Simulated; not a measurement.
With PBE in a plane-wave PAW code, CuAu in the L1₀ or tetragonal B2 structure (P4/mmm) relaxes to a = 2.877 Å, c = 3.624 Å. Cu has 12 nearest neighbours from 2.72 Å (cuboctahedral); Au has 12 nearest neighbours from 2.72 Å (cuboctahedral). Against the elements it lies at -0.055 eV/atom, with no fitted shifts.

Electronic character: metallic (no gap).

Measured, for comparison: a (Å) 2.800 [temperature not stated; as given in Niraj K. Nepal, Santosh Adhikari, Jefferson E. Bates et al., Physical review. B. (2019), arXiv:1905.09348] against 2.877; c (Å) 3.670 [temperature not stated; as given in arXiv:1607.02532] against 3.624; ΔH_f (eV/atom) -0.09 [room temperature; 320 K; as given in Niraj K. Nepal, Santosh Adhikari, Jefferson E. Bates et al., Physical review. B. (2019), arXiv:1905.09348] against -0.05. The calculation is for a static lattice.

Symmetry was held in the PBE relaxation. The run is not spin-polarised. Axis ratios of metals converge slowly with the k-mesh, so a and c are less sure than the volume. The references are the lowest solids computed at this level, not always the standard phases. Spin–orbit coupling is left out wherever it is not named.

Potentials: the later of the program's two PAW sets.
